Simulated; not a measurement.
**C2H5NOS: single points with varied inputs**

How do the results and run time of C2H5NOS respond when the settings are drawn wide?

The runs use an electronic-structure code, Gaussian basis; the settings change from run to run.

**1. The molecule**

The structure was relaxed beforehand with PBE0-D4 in a triple-zeta def2 set.

SMILES `C/N=C(/O)S`, 10 atoms, charge 0, spin multiplicity 1.

Atoms are counted from 1 here; the program's logs count them from 0.

Bond lengths: C1–N2 1.435 Å, C1–H6 1.098 Å, C1–H7 1.090 Å, C1–H8 1.098 Å, N2–C3 1.255 Å, C3–O4 1.344 Å, C3–S5 1.767 Å, O4–H9 0.968 Å, S5–H10 1.341 Å. Angles: N2–C1–H6 112.1°, N2–C1–H7 109.2°, N2–C1–H8 112.2°, H6–C1–H7 107.5°, H6–C1–H8 108.2°, H7–C1–H8 107.5°, C1–N2–C3 121.7°, N2–C3–O4 121.1°, N2–C3–S5 130.7°, O4–C3–S5 108.2°, C3–O4–H9 105.6°, C3–S5–H10 95.1°.

**2. revPBE0/cc-pVTZ-DK**

Options: D3(BJ) dispersion.

in.yaml

```yaml
crystal:
  periodic: [false, false, false]
  atoms:
    - {symbol: C, position_ang: [0.583328, 0.309649, 1.180780]}
    - {symbol: N, position_ang: [-0.118876, -0.680056, 0.414365]}
    - {symbol: C, position_ang: [-0.475577, -0.467328, -0.770416]}
    - {symbol: O, position_ang: [-1.133499, -1.402387, -1.476494]}
    - {symbol: S, position_ang: [-0.265969, 0.954150, -1.798135]}
    - {symbol: H, position_ang: [1.550557, 0.570503, 0.731339]}
    - {symbol: H, position_ang: [0.781186, -0.082301, 2.178558]}
    - {symbol: H, position_ang: [0.000406, 1.232680, 1.298691]}
    - {symbol: H, position_ang: [-1.227987, -2.158987, -0.880462]}
    - {symbol: H, position_ang: [0.389434, 1.673078, -0.875427]}
basis:
  gaussian: {orbitals: cc-pVTZ-DK}
hamiltonian: {xc: {name: revPBE0}, dispersion: d3bj}
output: {forces: true}
```

Launch:

```sh
> dft run in.yaml --threads 4 --pin off --events-out ev --progress --plain --max-ram 10444MiB
```

What it wrote:

```text
Functional definition: revPBE0
  name "revPBE0"
  cite "Zhang & Yang, Phys. Rev. Lett. 80, 890 (1998) doi:10.1103/PhysRevLett.80.890"
  cite "Adamo & Barone, J. Chem. Phys. 110, 6158 (1999) doi:10.1063/1.478522"
  cite "Perdew, Burke & Ernzerhof, Phys. Rev. Lett. 77, 3865 (1996) doi:10.1103/PhysRevLett.77.3865"
  parameter a = 0.25
  parameter kappa = 1.245
  parameter beta = 0.06672455060314922
  exchange = (1 - a)*pbe_x(kappa = kappa, mu = beta*pi^2/3) + a*exact_x
  correlation = pbe_c(beta = beta)
1279 factors; their error is unknown
mean field evaluation 1: about -16551.0037 eV, gradient 6.1e1 eV
mean field evaluation 2: about -16537.0935 eV, gradient 9.6e1 eV
mean field evaluation 4: about -16558.3089 eV, gradient 7.3e0 eV
mean field evaluation 8: about -16558.3949 eV, gradient 1.9e-1 eV
mean field evaluation 16: about -16558.3995 eV, gradient 4.4e-4 eV
mean field -16558.39953173 eV, -608.5099591046 hartree, gradient 3.1e-5 eV, S^2 0.000000; 0 other end points of the search recorded, 0 dependent functions left out
the calculation of the forces begins
reference -16558.39956535 eV, -608.5099603402 hartree; 24, 24 occupied and 200, 200 virtual orbitals, 1279 factors
Total energy: -16558.88762369 eV, -608.5278961533 hartree
Relativity: scalar
Atom 0 at     0.583328     0.309649     1.180780 Å, force     0.076926     0.112828     0.076979 eV/Å
Atom 1 at    -0.118876    -0.680056     0.414365 Å, force    -0.026035    -0.152486     0.107662 eV/Å
Atom 2 at    -0.475577    -0.467328    -0.770416 Å, force     0.016909    -0.046228     0.090564 eV/Å
Atom 3 at    -1.133499    -1.402387    -1.476494 Å, force    -0.121399    -0.215173    -0.080983 eV/Å
Atom 4 at    -0.265969     0.954150    -1.798135 Å, force     0.014693     0.172895    -0.153961 eV/Å
Atom 5 at     1.550557     0.570503     0.731339 Å, force    -0.013566     0.006241     0.002498 eV/Å
Atom 6 at     0.781186    -0.082301     2.178558 Å, force    -0.002813     0.000240    -0.009442 eV/Å
Atom 7 at     0.000406     1.232680     1.298691 Å, force     0.012017    -0.005398    -0.006077 eV/Å
Atom 8 at    -1.227987    -2.158987    -0.880462 Å, force     0.026096     0.102393    -0.045583 eV/Å
Atom 9 at     0.389434     1.673078    -0.875427 Å, force     0.017170     0.024689     0.018343 eV/Å
Dipole moment:     0.130326     0.116323     0.216002 e Å
```

It took 1.8 s on 4 threads of Intel Xeon 6975P-C, shared host; peak memory 0.61 GiB.

Largest force 0.260 eV/Å, dipole 1.33 D.

**3. HF/def2-mTZVPP**

Set apart from the defaults: high accuracy.

in.yaml, as its differences from that of step 2:

```diff
@@ -14,4 +14,5 @@
 basis:
-  gaussian: {orbitals: cc-pVTZ-DK}
-hamiltonian: {xc: {name: revPBE0}, dispersion: d3bj}
+  gaussian: {orbitals: def2-mTZVPP}
+hamiltonian: {xc: {name: HF}}
+accuracy: high
 output: {forces: true}
```

Same command.

What it wrote:

```text
Functional definition: HF
  name "HF"
  cite "Fock, Z. Phys. 61, 126 (1930) doi:10.1007/BF01340294"
  parent pbe
  exchange = exact_x
  correlation = 0
2919 factors; integrals over basis functions are off by at most 2.1e-8 eV
mean field evaluation 1: about -16473.9216 eV, gradient 4.1e1 eV
mean field evaluation 2: about -16473.9974 eV, gradient 4.1e1 eV
mean field evaluation 4: about -16477.7227 eV, gradient 4.7e0 eV
mean field evaluation 8: about -16477.8164 eV, gradient 5.5e-1 eV
mean field evaluation 16: about -16477.8192 eV, gradient 5.8e-8 eV
mean field -16477.81923819 eV, -605.5486879364 hartree, gradient 5.8e-8 eV, S^2 0.000000; 0 other end points of the search recorded, 0 dependent functions left out
the calculation of the forces begins
reference -16477.81923819 eV, -605.5486879364 hartree; 24, 24 occupied and 114, 114 virtual orbitals, 2919 factors
Total energy: -16477.81923819 eV, -605.5486879364 hartree
Atom 0 at     0.583328     0.309649     1.180780 Å, force     0.339010     0.484018     0.362915 eV/Å
Atom 1 at    -0.118876    -0.680056     0.414365 Å, force    -0.525505     0.039304    -1.432280 eV/Å
Atom 2 at    -0.475577    -0.467328    -0.770416 Å, force     0.053512    -0.730274     0.951468 eV/Å
Atom 3 at    -1.133499    -1.402387    -1.476494 Å, force     0.205856    -0.572782     1.192008 eV/Å
Atom 4 at    -0.265969     0.954150    -1.798135 Å, force     0.298467     0.439872     0.293895 eV/Å
Atom 5 at     1.550557     0.570503     0.731339 Å, force    -0.293735    -0.106496     0.174164 eV/Å
Atom 6 at     0.781186    -0.082301     2.178558 Å, force    -0.085174     0.080112    -0.327106 eV/Å
Atom 7 at     0.000406     1.232680     1.298691 Å, force     0.181514    -0.311804     0.003929 eV/Å
Atom 8 at    -1.227987    -2.158987    -0.880462 Å, force     0.023527     0.743886    -0.771746 eV/Å
Atom 9 at     0.389434     1.673078    -0.875427 Å, force    -0.197472    -0.065837    -0.447246 eV/Å
Dipole moment:     0.155262     0.180014     0.211495 e Å
```

Run time: 2.1 s. Hardware: 4 threads of Intel Xeon 6975P-C, shared host; peak memory 0.59 GiB.

Largest force 1.526 eV/Å, dipole 1.53 D.

**4. HF/aug-pcseg-2**

in.yaml, as its differences from that of step 3:

```diff
@@ -14,5 +14,4 @@
 basis:
-  gaussian: {orbitals: def2-mTZVPP}
+  gaussian: {orbitals: aug-pcseg-2}
 hamiltonian: {xc: {name: HF}}
-accuracy: high
 output: {forces: true}
```

Launched as before.

What it wrote:

```text
Functional definition: HF
  name "HF"
  cite "Fock, Z. Phys. 61, 126 (1930) doi:10.1007/BF01340294"
  parent pbe
  exchange = exact_x
  correlation = 0
1717 factors; their error is unknown
mean field evaluation 1: about -16473.3701 eV, gradient 4.3e1 eV
mean field evaluation 2: about -16476.4245 eV, gradient 2.6e1 eV
mean field evaluation 4: about -16477.7861 eV, gradient 2.2e0 eV
mean field evaluation 8: about -16477.8040 eV, gradient 1.1e-1 eV
mean field evaluation 16: about -16478.1641 eV, gradient 2.1e-5 eV
mean field -16478.16408856 eV, -605.5613609537 hartree, gradient 2.1e-5 eV, S^2 0.000000; 0 other end points of the search recorded, 0 dependent functions left out
the calculation of the forces begins
reference -16478.16408856 eV, -605.5613609537 hartree; 24, 24 occupied and 325, 325 virtual orbitals, 1717 factors
Total energy: -16478.16408856 eV, -605.5613609537 hartree
Atom 0 at     0.583328     0.309649     1.180780 Å, force     0.312073     0.424352     0.357892 eV/Å
Atom 1 at    -0.118876    -0.680056     0.414365 Å, force    -0.490218     0.120928    -1.428816 eV/Å
Atom 2 at    -0.475577    -0.467328    -0.770416 Å, force     0.026997    -0.617534     0.755283 eV/Å
Atom 3 at    -1.133499    -1.402387    -1.476494 Å, force     0.267378    -0.580816     1.365266 eV/Å
Atom 4 at    -0.265969     0.954150    -1.798135 Å, force     0.310396     0.256084     0.528872 eV/Å
Atom 5 at     1.550557     0.570503     0.731339 Å, force    -0.341321    -0.109168     0.193778 eV/Å
Atom 6 at     0.781186    -0.082301     2.178558 Å, force    -0.090940     0.110584    -0.378543 eV/Å
Atom 7 at     0.000406     1.232680     1.298691 Å, force     0.215206    -0.349274    -0.006494 eV/Å
Atom 8 at    -1.227987    -2.158987    -0.880462 Å, force     0.037554     0.866837    -0.872329 eV/Å
Atom 9 at     0.389434     1.673078    -0.875427 Å, force    -0.247125    -0.121994    -0.514909 eV/Å
Dipole moment:     0.148571     0.178362     0.195689 e Å
```

It took 3.6 s on 4 threads of Intel Xeon 6975P-C, shared host; peak memory 1.4 GiB.

Largest force 1.515 eV/Å, dipole 1.46 D.

**5. wB97X/def2-TZVPP**

Options: atoms shaken by 0.03 Å, finite nuclei, relativity set to scalar.

in.yaml

```yaml
crystal:
  periodic: [false, false, false]
  atoms:
    - {symbol: C, position_ang: [0.580397, 0.304213, 1.178806]}
    - {symbol: N, position_ang: [-0.153344, -0.699793, 0.390691]}
    - {symbol: C, position_ang: [-0.506561, -0.490672, -0.735987]}
    - {symbol: O, position_ang: [-1.163297, -1.351388, -1.486660]}
    - {symbol: S, position_ang: [-0.301640, 0.943249, -1.793915]}
    - {symbol: H, position_ang: [1.537947, 0.551700, 0.753370]}
    - {symbol: H, position_ang: [0.732390, -0.050732, 2.197183]}
    - {symbol: H, position_ang: [-0.009174, 1.269639, 1.310978]}
    - {symbol: H, position_ang: [-1.238122, -2.098736, -0.864629]}
    - {symbol: H, position_ang: [0.395838, 1.645861, -0.899400]}
basis:
  gaussian: {orbitals: def2-TZVPP, nuclear_model: gaussian}
hamiltonian: {xc: {name: wB97X}, pseudopotentials: {relativity: scalar}}
output: {forces: true}
```

The command is unchanged.

What it wrote:

```text
Functional definition: wB97X
  name "wB97X"
  cite "Chai & Head-Gordon, J. Chem. Phys. 128, 084106 (2008) doi:10.1063/1.2834918"
  cite "Becke, J. Chem. Phys. 107, 8554 (1997) doi:10.1063/1.475007"
  parameter omega = 0.3/bohr
  parameter cx = 0.157706
  parameter cx1 = 0.726479
  parameter cx2 = 1.04760
  parameter cx3 = -5.70635
  parameter cx4 = 13.2794
  parameter css1 = -4.33879
  parameter css2 = 18.2308
  parameter css3 = -31.7430
  parameter css4 = 17.2901
  parameter cos1 = 2.37031
  parameter cos2 = -11.3995
  parameter cos3 = 6.58405
  parameter cos4 = -3.78132
  # The coefficients of nought are those of the uniform gas.
  exchange = spin_sum(e_x_unif_sr(omega)*poly(b97_u_x, 1 - cx, cx1, cx2, cx3, cx4)) + cx*exact_x_sr(omega)
      + exact_x_lr(omega)
  correlation = spin_sum(e_c_pw_same_spin*poly(b97_u_same, 1, css1, css2, css3, css4))
      + integral(e_c_pw_opposite_spin*poly(b97_u_opposite, 1, cos1, cos2, cos3, cos4))
1252 factors; their error is unknown
284 factors; integrals over basis functions are off by at most 9.8e-6 eV
mean field evaluation 1: about -16552.4040 eV, gradient 5.3e1 eV
mean field evaluation 2: about -16553.0434 eV, gradient 5.1e1 eV
mean field evaluation 4: about -16557.6070 eV, gradient 3.0e0 eV
mean field evaluation 8: about -16557.6264 eV, gradient 8.6e-2 eV
mean field evaluation 16: about -16557.6275 eV, gradient 2.4e-4 eV
mean field -16557.62747247 eV, -608.4815864503 hartree, gradient 5.9e-5 eV, S^2 0.000000; 0 other end points of the search recorded, 0 dependent functions left out
the calculation of the forces begins
reference -16557.62744264 eV, -608.4815853541 hartree; 24, 24 occupied and 212, 212 virtual orbitals, 1252 factors
Total energy: -16557.62744264 eV, -608.4815853541 hartree
Relativity: scalar
Atom 0 at     0.580397     0.304213     1.178806 Å, force    -1.626892     0.511867     0.350275 eV/Å
Atom 1 at    -0.153344    -0.699793     0.390691 Å, force     1.789608    -0.095747     4.723351 eV/Å
Atom 2 at    -0.506561    -0.490672    -0.735987 Å, force    -0.425375     2.769592    -4.276104 eV/Å
Atom 3 at    -1.163297    -1.351388    -1.486660 Å, force    -0.645033    -1.881991     0.441853 eV/Å
Atom 4 at    -0.301640     0.943249    -1.793915 Å, force     0.200903     0.082669     0.432322 eV/Å
Atom 5 at     1.537947     0.551700     0.753370 Å, force     0.457713     0.004575    -0.304379 eV/Å
Atom 6 at     0.732390    -0.050732     2.197183 Å, force     0.065904    -0.255189    -0.152542 eV/Å
Atom 7 at    -0.009174     1.269639     1.310978 Å, force     0.546373    -1.082132    -0.408679 eV/Å
Atom 8 at    -1.238122    -2.098736    -0.864629 Å, force    -0.335786    -0.148782    -0.678343 eV/Å
Atom 9 at     0.395838     1.645861    -0.899400 Å, force    -0.027414     0.095137    -0.127756 eV/Å
Dipole moment:     0.165045     0.104850     0.290316 e Å
```

Wall time 3.7 s (4 threads of Intel Xeon 6975P-C, shared host); peak memory 0.77 GiB.

Largest force 5.112 eV/Å, dipole 1.68 D.

**6. r2SCAN0/pcseg-2**

in.yaml

```yaml
crystal:
  periodic: [false, false, false]
  atoms:
    - {symbol: C, position_ang: [0.583328, 0.309649, 1.180780]}
    - {symbol: N, position_ang: [-0.118876, -0.680056, 0.414365]}
    - {symbol: C, position_ang: [-0.475577, -0.467328, -0.770416]}
    - {symbol: O, position_ang: [-1.133499, -1.402387, -1.476494]}
    - {symbol: S, position_ang: [-0.265969, 0.954150, -1.798135]}
    - {symbol: H, position_ang: [1.550557, 0.570503, 0.731339]}
    - {symbol: H, position_ang: [0.781186, -0.082301, 2.178558]}
    - {symbol: H, position_ang: [0.000406, 1.232680, 1.298691]}
    - {symbol: H, position_ang: [-1.227987, -2.158987, -0.880462]}
    - {symbol: H, position_ang: [0.389434, 1.673078, -0.875427]}
basis:
  gaussian: {orbitals: pcseg-2}
hamiltonian: {xc: {name: r2SCAN0}}
```

Same command.

What it wrote:

```text
Functional definition: r2SCAN0
  name "r2SCAN0"
  cite "Bursch, Neugebauer, Ehlert & Grimme, J. Chem. Phys. 156, 134105 (2022) doi:10.1063/5.0086040"
  cite "Furness, Kaplan, Ning, Perdew & Sun, J. Phys. Chem. Lett. 11, 8208 (2020) doi:10.1021/acs.jpclett.0c02405"
  cite "Furness, Kaplan, Ning, Perdew & Sun, J. Phys. Chem. Lett. 11, 9248 (2020) doi:10.1021/acs.jpclett.0c03077"
  parent r2scan
  parameter a = 0.25
  parameter k0 = 0.174
  parameter k1 = 0.065
  parameter a1 = 4.9479
  exchange = (1 - a)*r2scan_x(k0 = k0, k1 = k1, a1 = a1) + a*exact_x
  correlation = r2scan_c
1165 factors; their error is unknown
mean field evaluation 1: about -16517.1430 eV, gradient 6.4e1 eV
mean field evaluation 2: about -16502.8577 eV, gradient 9.8e1 eV
mean field evaluation 4: about -16525.3392 eV, gradient 7.8e0 eV
mean field evaluation 8: about -16525.4465 eV, gradient 1.7e-1 eV
mean field evaluation 16: about -16525.5097 eV, gradient 3.1e-4 eV
mean field -16525.50967838 eV, -607.3012792879 hartree, gradient 2.5e-5 eV, S^2 0.000000; 0 other end points of the search recorded, 0 dependent functions left out
reference -16525.50968856 eV, -607.3012796617 hartree; 24, 24 occupied and 200, 200 virtual orbitals, 1165 factors
Total energy: -16525.50968856 eV, -607.3012796617 hartree
```

Run time: 1.6 s. Hardware: 4 threads of Intel Xeon 6975P-C, shared host.

**7. MP2/aug-cc-pVTZ**

Set apart from the defaults: coordinates scaled by 1.25, a point charge of 1.00 e beside it, correlated electrons set to outside_noble_gas.

in.yaml

```yaml
crystal:
  periodic: [false, false, false]
  atoms:
    - {symbol: C, position_ang: [0.729160, 0.387061, 1.475975]}
    - {symbol: N, position_ang: [-0.148595, -0.850070, 0.517956]}
    - {symbol: C, position_ang: [-0.594471, -0.584160, -0.963020]}
    - {symbol: O, position_ang: [-1.416874, -1.752984, -1.845618]}
    - {symbol: S, position_ang: [-0.332461, 1.192687, -2.247668]}
    - {symbol: H, position_ang: [1.938196, 0.713129, 0.914174]}
    - {symbol: H, position_ang: [0.976482, -0.102876, 2.723198]}
    - {symbol: H, position_ang: [0.000507, 1.540850, 1.623364]}
    - {symbol: H, position_ang: [-1.534984, -2.698733, -1.100578]}
    - {symbol: H, position_ang: [0.486792, 2.091347, -1.094284]}
basis:
  gaussian: {orbitals: aug-cc-pVTZ, point_charges: [{charge: 1.00, position_ang: [6.505, 0.936, 0.003]}]}
hamiltonian: {xc: {name: HF}}
correlation: {method: mp2, electrons: outside_noble_gas}
output: {forces: true}
```

Launched as before.

What it wrote:

```text
Functional definition: HF
  name "HF"
  cite "Fock, Z. Phys. 61, 126 (1930) doi:10.1007/BF01340294"
  parent pbe
  exchange = exact_x
  correlation = 0
2027 factors; integrals over basis functions are off by at most 7.4e-4 eV
mean field evaluation 1: about -16461.0193 eV, gradient 4.2e1 eV
mean field evaluation 2: about -16461.1688 eV, gradient 4.2e1 eV
mean field evaluation 4: about -16465.8512 eV, gradient 5.8e0 eV
mean field evaluation 8: about -16466.0495 eV, gradient 1.1e0 eV
mean field evaluation 16: about -16466.0619 eV, gradient 2.9e-6 eV
mean field -16466.06186239 eV, -605.1166123451 hartree, gradient 3.2e-6 eV, S^2 0.000000; 2 other end points of the search recorded, 0 dependent functions left out; unrestricted orbitals would lower it
mean field evaluation 32: about -16466.3242 eV, gradient 4.9e0 eV
9 core orbitals not correlated: weight in the atoms' cores, before any rotation towards them, 1.000 or more for the frozen orbitals, at most 0.000 for the correlated occupied ones
reference -16466.06186239 eV, -605.1166123451 hartree; 15, 15 occupied and 325, 325 virtual orbitals, 2027 factors
second order -28.96348700 eV of doubles, -0.00000000 eV of singles
the calculation of the forces begins
Total energy: -16495.02534938 eV, -606.1810008601 hartree
Atom 0 at     0.729160     0.387061     1.475975 Å, force     0.626816     1.537696     0.427219 eV/Å
Atom 1 at    -0.148595    -0.850070     0.517956 Å, force    -0.778930     2.811618    -5.370418 eV/Å
Atom 2 at    -0.594471    -0.584160    -0.963020 Å, force     0.859657    -1.504602     3.910837 eV/Å
Atom 3 at    -1.416874    -1.752984    -1.845618 Å, force     1.975880    -0.301034     5.533813 eV/Å
Atom 4 at    -0.332461     1.192687    -2.247668 Å, force     1.408456    -0.771701     4.453727 eV/Å
Atom 5 at     1.938196     0.713129     0.914174 Å, force    -4.105866    -1.196945     1.645266 eV/Å
Atom 6 at     0.976482    -0.102876     2.723198 Å, force    -1.078346     1.287460    -4.461132 eV/Å
Atom 7 at     0.000507     1.540850     1.623364 Å, force     2.325808    -3.989927    -0.679032 eV/Å
Atom 8 at    -1.534984    -2.698733    -1.100578 Å, force     0.776941     4.482594    -2.875471 eV/Å
Atom 9 at     0.486792     2.091347    -1.094284 Å, force    -2.012065    -2.337416    -2.561982 eV/Å
Dipole moment:     0.026116     0.127906     0.464731 e Å
```

Run time: 17 s. Hardware: 4 threads of Intel Xeon 6975P-C, shared host; peak memory 1.5 GiB.

Largest force 6.112 eV/Å, dipole 2.32 D.

**8. revPBE0/STO-3G**

in.yaml

```yaml
crystal:
  periodic: [false, false, false]
  atoms:
    - {symbol: C, position_ang: [0.583328, 0.309649, 1.180780]}
    - {symbol: N, position_ang: [-0.118876, -0.680056, 0.414365]}
    - {symbol: C, position_ang: [-0.475577, -0.467328, -0.770416]}
    - {symbol: O, position_ang: [-1.133499, -1.402387, -1.476494]}
    - {symbol: S, position_ang: [-0.265969, 0.954150, -1.798135]}
    - {symbol: H, position_ang: [1.550557, 0.570503, 0.731339]}
    - {symbol: H, position_ang: [0.781186, -0.082301, 2.178558]}
    - {symbol: H, position_ang: [0.000406, 1.232680, 1.298691]}
    - {symbol: H, position_ang: [-1.227987, -2.158987, -0.880462]}
    - {symbol: H, position_ang: [0.389434, 1.673078, -0.875427]}
basis:
  gaussian: {orbitals: STO-3G}
hamiltonian: {xc: {name: revPBE0}}
output: {forces: true}
```

The command is unchanged.

What it wrote:

```text
Functional definition: revPBE0
  name "revPBE0"
  cite "Zhang & Yang, Phys. Rev. Lett. 80, 890 (1998) doi:10.1103/PhysRevLett.80.890"
  cite "Adamo & Barone, J. Chem. Phys. 110, 6158 (1999) doi:10.1063/1.478522"
  cite "Perdew, Burke & Ernzerhof, Phys. Rev. Lett. 77, 3865 (1996) doi:10.1103/PhysRevLett.77.3865"
  parameter a = 0.25
  parameter kappa = 1.245
  parameter beta = 0.06672455060314922
  exchange = (1 - a)*pbe_x(kappa = kappa, mu = beta*pi^2/3) + a*exact_x
  correlation = pbe_c(beta = beta)
454 factors; integrals over basis functions are off by at most 3.8e-5 eV
mean field evaluation 1: about -16327.6534 eV, gradient 2.8e1 eV
mean field evaluation 2: about -16323.4645 eV, gradient 5.1e1 eV
mean field evaluation 4: about -16330.0867 eV, gradient 1.8e0 eV
mean field evaluation 8: about -16330.0876 eV, gradient 4.2e-2 eV
mean field -16330.08763515 eV, -600.1196516608 hartree, gradient 1.8e-5 eV, S^2 0.000000; 0 other end points of the search recorded, 0 dependent functions left out
the calculation of the forces begins
reference -16330.08765461 eV, -600.1196523759 hartree; 24, 24 occupied and 10, 10 virtual orbitals, 454 factors
Total energy: -16330.08765461 eV, -600.1196523759 hartree
Atom 0 at     0.583328     0.309649     1.180780 Å, force     0.717976     1.157610     0.625015 eV/Å
Atom 1 at    -0.118876    -0.680056     0.414365 Å, force    -0.039467    -2.808472     3.027455 eV/Å
Atom 2 at    -0.475577    -0.467328    -0.770416 Å, force     0.451048     2.623682    -1.734090 eV/Å
Atom 3 at    -1.133499    -1.402387    -1.476494 Å, force    -1.345537     0.053014    -3.643581 eV/Å
Atom 4 at    -0.265969     0.954150    -1.798135 Å, force    -0.235858     0.531858    -1.211104 eV/Å
Atom 5 at     1.550557     0.570503     0.731339 Å, force     0.382641     0.195159    -0.083589 eV/Å
Atom 6 at     0.781186    -0.082301     2.178558 Å, force     0.112998    -0.190144     0.528214 eV/Å
Atom 7 at     0.000406     1.232680     1.298691 Å, force    -0.116286     0.407828     0.101879 eV/Å
Atom 8 at    -1.227987    -2.158987    -0.880462 Å, force    -0.146029    -2.164040     2.033029 eV/Å
Atom 9 at     0.389434     1.673078    -0.875427 Å, force     0.218514     0.193504     0.356773 eV/Å
Dipole moment:     0.110203     0.149733     0.125052 e Å
```

It took 0.3 s on 4 threads of Intel Xeon 6975P-C, shared host.

Largest force 4.130 eV/Å, dipole 1.08 D.

[end of part 1 of 2]
